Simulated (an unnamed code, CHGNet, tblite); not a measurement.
**Ladder of methods for the c axis length of 1T (CdI2-type) ZrS₂**

Reference value: 5.805 Å (measured, temperature not stated, zero-point anharmonic expansion removed (computed with revB86b-DF2); no thermal correction; as tabulated in Björkman (2014), arXiv:1406.2436).

```tsv
level (code)	value (Å)
GFN1-xTB (tblite)	5.183
CHGNet-r²SCAN (CHGNet)	6.285
LDA (unnamed code)	?
PBE (unnamed code)	6.740
r²SCAN-D4 (unnamed code)	5.933
```

Fill in the missing entries.


- LDA (unnamed code), value (Å): 5.653

Differences against the reference: GFN1-xTB -10.7 %, CHGNet-r²SCAN +8.27 %, LDA -2.62 %, PBE +16.1 %, r²SCAN-D4 +2.20 %.

The reference's temperature isn't stated, so close values are not ranked against it. Off by more than 1.75 % (a bound picked here): GFN1-xTB (-10.7 %), CHGNet-r²SCAN (+8.27 %), LDA (-2.62 %), PBE (+16.1 %), r²SCAN-D4 (+2.20 %). PBE's very large miss lies in the spacing of the layers, which it barely binds without a dispersion term.

Zero-point expansion is taken out of the measured value, but thermal expansion isn't, so some of the latter can remain in the comparison.  GFN1-xTB: the method was fitted mainly to molecules. GFN1-xTB: the run uses a supercell at the zone centre in place of a k mesh. LDA, PBE: the cell comes from a level without a dispersion term, which matters for the spacing of layers, chains or molecules. Cutoffs differ between the levels. The unnamed code's density-functional and Hartree–Fock values are scalar-relativistic unless marked +SOC, with PAW data made under PBE.

Machine-learned potentials (CHGNet-r²SCAN) are trained on DFT data, which may include these solids.

Differences are worked out from the printed values.
